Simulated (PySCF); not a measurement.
PySCF input (TPSSh/def2-TZVPD):

```python
from pyscf import gto, scf, dft

mol = gto.M(
    atom='''
    O    -0.00967373    0.04563775    1.10330363
    C     0.00178170    1.15541318    0.29161270
    C    -0.00658038   -1.04837760    0.29156764
    C     0.01154327    0.72839088   -0.98368653
    C     0.00648472   -0.69033507   -1.02009325
    H     0.00104465    2.11115768    0.78054654
    H    -0.01464815   -2.00173065    0.79019247
    H     0.01161747   -1.34507735   -1.87357137
    ''',
    basis='def2-tzvpd',
    charge=0,
    spin=1,
    verbose=4,
)

mf = dft.UKS(mol, xc='tpssh').density_fit(auxbasis='def2-universal-jkfit')
mf.grids.level = 3
mf.conv_tol = 1e-9
mf.max_cycle = 100
mf.max_memory = 1500
mf.kernel()
if not mf.converged:
    mf = mf.newton()
    mf.kernel(mf.make_rdm1())
for _ in range(2):
    mo, _, stable, _ = mf.stability(return_status=True)
    if stable:
        break
    mf.kernel(mf.make_rdm1(mo, mf.mo_occ))
mf.analyze()
```

Output:

```
PySCF version 2.14.0

[INPUT] verbose = 4
[INPUT] num. atoms = 8
[INPUT] num. electrons = 35
[INPUT] charge = 0
[INPUT] spin (= nelec alpha-beta = 2S) = 1
[INPUT] symmetry False subgroup None
[INPUT] Mole.unit = angstrom
[INPUT] Symbol           X                Y                Z      unit          X                Y                Z       unit  Magmom
[INPUT]  1 O     -0.009673730000   0.045637750000   1.103303630000 AA   -0.018280700303   0.086242848441   2.084941692938 Bohr   0.0
[INPUT]  2 C      0.001781700000   1.155413180000   0.291612700000 AA    0.003366925036   2.183414470913   0.551068137445 Bohr   0.0
[INPUT]  3 C     -0.006580380000  -1.048377600000   0.291567640000 AA   -0.012435115996  -1.981146539129   0.550982986386 Bohr   0.0
[INPUT]  4 C      0.011543270000   0.728390880000  -0.983686530000 AA    0.021813618882   1.376459274831  -1.858898134124 Bohr   0.0
[INPUT]  5 C      0.006484720000  -0.690335070000  -1.020093250000 AA    0.012254344794  -1.304544216482  -1.927696864017 Bohr   0.0
[INPUT]  6 H      0.001044650000   2.111157680000   0.780546540000 AA    0.001974102396   3.989509820972   1.475019188077 Bohr   0.0
[INPUT]  7 H     -0.014648150000  -2.001730650000   0.790192470000 AA   -0.027680991732  -3.782722703648   1.493247353994 Bohr   0.0
[INPUT]  8 H      0.011617470000  -1.345077350000  -1.873571370000 AA    0.021953836560  -2.541827807856  -3.540536764126 Bohr   0.0

nuclear repulsion = 152.586630198685
number of shells = 81
number of NR pGTOs = 296
number of NR cGTOs = 215
basis = def2-tzvpd
ecp = {}

******** <class 'pyscf.df.df_jk.DFUKS'> ********
method = DFUKS
initial guess = minao
damping factor = 0
level_shift factor = 0
DIIS = <class 'pyscf.scf.diis.CDIIS'>
diis_start_cycle = 1
diis_space = 8
diis_damp = 0
SCF conv_tol = 1e-09
SCF conv_tol_grad = None
SCF max_cycles = 100
direct_scf = False
number electrons alpha = 18  beta = 17
XC library pyscf.dft.libxc version 7.1.2
    S. Lehtola, C. Steigemann, M. J. T. Oliveira, and M. A. L. Marques,  SoftwareX 7, 1–5 (2018)
XC functionals = tpssh
    V. N. Staroverov, G. E. Scuseria, J. Tao, and J. P. Perdew,  J. Chem. Phys. 119, 12129 (2003)
radial grids:
    Treutler-Ahlrichs [JCP 102, 346 (1995); DOI:10.1063/1.469408] (M4) radial grids

becke partition: Becke, JCP 88, 2547 (1988); DOI:10.1063/1.454033
pruning grids: <function nwchem_prune>
grids dens level: 3
symmetrized grids: False
atomic radii adjust function: <function treutler_atomic_radii_adjust>
small_rho_cutoff = 0
Set gradient conv threshold to 3.16228e-05
tot grids = 99984
******** <class 'pyscf.df.df.DF'> ********
auxbasis = def2-universal-jkfit
init E= -230.253878363982
  alpha nocc = 18  HOMO = -0.250139067865056  LUMO = -0.0759247542198196
  beta  nocc = 17  HOMO = -0.264185967245323  LUMO = -0.250139067865057
[...]
  beta  nocc = 17  HOMO = -0.228733766310999  LUMO = -0.122959456369195
  HOMO = -0.228733766311  LUMO = -0.122959456369  gap/eV = 2.87827
Extra cycle  E= -229.42931101944  delta_E= 2.99e-11  |g|= 1.42e-05  |ddm|= 2.73e-05
converged SCF energy = -229.42931101944  <S^2> = 0.75953742  2S+1 = 2.0095148
uhf_internal: lowest eigs of H = [0.12102487 0.19095587 0.2153028 ]
<class 'pyscf.df.df_jk.DFUKS'> wavefunction is stable in the internal stability analysis
**** SCF Summaries ****
Total Energy =                        -229.429311019440462
Nuclear Repulsion Energy =             152.586630198684560
One-electron Energy =                 -611.994364875706083
Two-electron Energy =                  229.978423657581033
Two-electron Coulomb Energy =          261.393016431339902
DFT Exchange-Correlation Energy =      -31.414592773758869
HOMO-LUMO gap [eV] =                     2.878265578825553
**** MO energy ****
                             alpha | beta                alpha | beta
MO #1   energy= -19.1293717892943  | -19.1277894352089  occ= 1 | 1
MO #2   energy= -10.1727933384627  | -10.1717110506107  occ= 1 | 1
MO #3   energy= -10.1673189651449  | -10.1677721246998  occ= 1 | 1
MO #4   energy= -10.1492144567738  | -10.1319261888557  occ= 1 | 1
MO #5   energy= -10.1256525901155  | -10.1252497719181  occ= 1 | 1
MO #6   energy= -1.09448984754896  | -1.09026274449522  occ= 1 | 1
MO #7   energy= -0.794789817793642 | -0.780765137345426 occ= 1 | 1
MO #8   energy= -0.734417487880521 | -0.729549584037823 occ= 1 | 1
MO #9   energy= -0.581624887074224 | -0.575040512899641 occ= 1 | 1
MO #10  energy= -0.562506378773769 | -0.5577741868854   occ= 1 | 1
MO #11  energy= -0.512435607468472 | -0.495197402550527 occ= 1 | 1
MO #12  energy= -0.440633238909568 | -0.439762940444285 occ= 1 | 1
MO #13  energy= -0.434646636232533 | -0.431215218467565 occ= 1 | 1
MO #14  energy= -0.408881395387798 | -0.402254025740231 occ= 1 | 1
MO #15  energy= -0.366906522479052 | -0.360312568409586 occ= 1 | 1
MO #16  energy= -0.283541195922882 | -0.274426827944446 occ= 1 | 1
MO #17  energy= -0.274567775280193 | -0.228733766310999 occ= 1 | 1
MO #18  energy= -0.231525064327009 | -0.122959456369195 occ= 1 | 0
MO #19  energy= -0.0179484518748687 | -0.016010886632948 occ= 0 | 0
MO #20  energy= 0.0131955709804004 | 0.0146212391638585 occ= 0 | 0
MO #21  energy= 0.0350225788424132 | 0.0359716221008437 occ= 0 | 0
MO #22  energy= 0.0396125224043433 | 0.0460242101019346 occ= 0 | 0
MO #23  energy= 0.0398920069036005 | 0.0551877845836803 occ= 0 | 0
MO #24  energy= 0.0605840613744313 | 0.0627077964470348 occ= 0 | 0
MO #25  energy= 0.0628206777990913 | 0.0715391982507685 occ= 0 | 0
MO #26  energy= 0.0700443088412291 | 0.0726885200568231 occ= 0 | 0
MO #27  energy= 0.0818173225252012 | 0.0848631325379647 occ= 0 | 0
MO #28  energy= 0.113438182461863  | 0.120180295320175  occ= 0 | 0
MO #29  energy= 0.139188496895222  | 0.143527478288558  occ= 0 | 0
MO #30  energy= 0.147130611586089  | 0.147490952100693  occ= 0 | 0
MO #31  energy= 0.148267066580993  | 0.150825285675631  occ= 0 | 0
MO #32  energy= 0.157027745978343  | 0.163367607497116  occ= 0 | 0
MO #33  energy= 0.16097578059058   | 0.167215088622575  occ= 0 | 0
MO #34  energy= 0.167702824232294  | 0.173677841950772  occ= 0 | 0
MO #35  energy= 0.188689725489365  | 0.195736468042168  occ= 0 | 0
MO #36  energy= 0.212356279046433  | 0.212933240163957  occ= 0 | 0
MO #37  energy= 0.213187182616176  | 0.214575761190685  occ= 0 | 0
MO #38  energy= 0.230124047714914  | 0.233527160017643  occ= 0 | 0
MO #39  energy= 0.230674409892406  | 0.238032596960533  occ= 0 | 0
MO #40  energy= 0.242086370961275  | 0.247559224074926  occ= 0 | 0
MO #41  energy= 0.252755016804629  | 0.258369555715654  occ= 0 | 0
MO #42  energy= 0.264091545651284  | 0.26813638965506   occ= 0 | 0
MO #43  energy= 0.269413224032249  | 0.273677799419377  occ= 0 | 0
MO #44  energy= 0.274383715401248  | 0.281915201705081  occ= 0 | 0
MO #45  energy= 0.281108569129445  | 0.282314480211249  occ= 0 | 0
MO #46  energy= 0.295622875167539  | 0.301291790542231  occ= 0 | 0
MO #47  energy= 0.301453490961428  | 0.306620789086288  occ= 0 | 0
MO #48  energy= 0.304467695647573  | 0.307013034528934  occ= 0 | 0
MO #49  energy= 0.308681885560822  | 0.314911015464828  occ= 0 | 0
MO #50  energy= 0.322488119832633  | 0.327168609693667  occ= 0 | 0
MO #51  energy= 0.328280324334837  | 0.331154903337116  occ= 0 | 0
MO #52  energy= 0.348768244191633  | 0.350052954764139  occ= 0 | 0
MO #53  energy= 0.35103644957456   | 0.353315498371242  occ= 0 | 0
MO #54  energy= 0.351544177323007  | 0.354831372667678  occ= 0 | 0
MO #55  energy= 0.369730777255672  | 0.375620598826488  occ= 0 | 0
MO #56  energy= 0.374636285759844  | 0.379566163581276  occ= 0 | 0
MO #57  energy= 0.379311111957928  | 0.38737835519743   occ= 0 | 0
MO #58  energy= 0.398240050563211  | 0.401773567070559  occ= 0 | 0
MO #59  energy= 0.417381486966177  | 0.424310291462575  occ= 0 | 0
MO #60  energy= 0.453186719787384  | 0.460564791364129  occ= 0 | 0
MO #61  energy= 0.457758481710135  | 0.470875505449558  occ= 0 | 0
MO #62  energy= 0.474568856539617  | 0.476213255769115  occ= 0 | 0
MO #63  energy= 0.478096283532345  | 0.481552636145517  occ= 0 | 0
MO #64  energy= 0.483263168906618  | 0.488138319706968  occ= 0 | 0
MO #65  energy= 0.484255459550953  | 0.488795328910104  occ= 0 | 0
MO #66  energy= 0.493845124694819  | 0.502610247648417  occ= 0 | 0
MO #67  energy= 0.520531241665124  | 0.526139562680944  occ= 0 | 0
MO #68  energy= 0.527181970795244  | 0.533296965142546  occ= 0 | 0
MO #69  energy= 0.549792753771042  | 0.556593467400887  occ= 0 | 0
MO #70  energy= 0.557619406497494  | 0.558947407708341  occ= 0 | 0
MO #71  energy= 0.558072923180641  | 0.561079478895832  occ= 0 | 0
MO #72  energy= 0.582371959214744  | 0.58225854357391   occ= 0 | 0
MO #73  energy= 0.586176618660082  | 0.58874225493349   occ= 0 | 0
MO #74  energy= 0.606648875278932  | 0.611994181130683  occ= 0 | 0
MO #75  energy= 0.636853946353192  | 0.642227830637821  occ= 0 | 0
MO #76  energy= 0.644232614944241  | 0.647270943894393  occ= 0 | 0
MO #77  energy= 0.644406873132768  | 0.650999138758435  occ= 0 | 0
MO #78  energy= 0.673321672923148  | 0.677060553252473  occ= 0 | 0
MO #79  energy= 0.681226914878692  | 0.683901356402841  occ= 0 | 0
MO #80  energy= 0.686156378429801  | 0.69278622366315   occ= 0 | 0
MO #81  energy= 0.689591110311517  | 0.695426598546315  occ= 0 | 0
MO #82  energy= 0.690784500493841  | 0.711128676121065  occ= 0 | 0
MO #83  energy= 0.711078648915326  | 0.722039971277849  occ= 0 | 0
MO #84  energy= 0.729961467794     | 0.732733661687755  occ= 0 | 0
MO #85  energy= 0.730212674929695  | 0.740540503021996  occ= 0 | 0
MO #86  energy= 0.741559904783084  | 0.747814394248872  occ= 0 | 0
MO #87  energy= 0.762665976142945  | 0.764953992756362  occ= 0 | 0
MO #88  energy= 0.780644167114431  | 0.785700179090107  occ= 0 | 0
MO #89  energy= 0.802110288441543  | 0.805934519422287  occ= 0 | 0
MO #90  energy= 0.832348809074644  | 0.839682472155533  occ= 0 | 0
MO #91  energy= 0.844090304731567  | 0.847962743930783  occ= 0 | 0
MO #92  energy= 0.912310254276036  | 0.914652388622092  occ= 0 | 0
MO #93  energy= 0.913753802063331  | 0.921301404802229  occ= 0 | 0
MO #94  energy= 0.936569146616705  | 0.941844385936118  occ= 0 | 0
MO #95  energy= 0.96668562714709   | 0.979522223418829  occ= 0 | 0
MO #96  energy= 0.992517488366026  | 1.00017333321353   occ= 0 | 0
MO #97  energy= 1.04664095687382   | 1.0533449771205    occ= 0 | 0
MO #98  energy= 1.0953271919495    | 1.09831776468653   occ= 0 | 0
MO #99  energy= 1.12693355096606   | 1.13046862361023   occ= 0 | 0
MO #100 energy= 1.1359630034933    | 1.14001571168284   occ= 0 | 0
MO #101 energy= 1.14589804746336   | 1.15131444298748   occ= 0 | 0
MO #102 energy= 1.1826503221616    | 1.19812929282818   occ= 0 | 0
MO #103 energy= 1.18953897358187   | 1.20271635238464   occ= 0 | 0
MO #104 energy= 1.21860697763852   | 1.22105530117901   occ= 0 | 0
[...]
```

It need not be the lowest isomer of its formula.
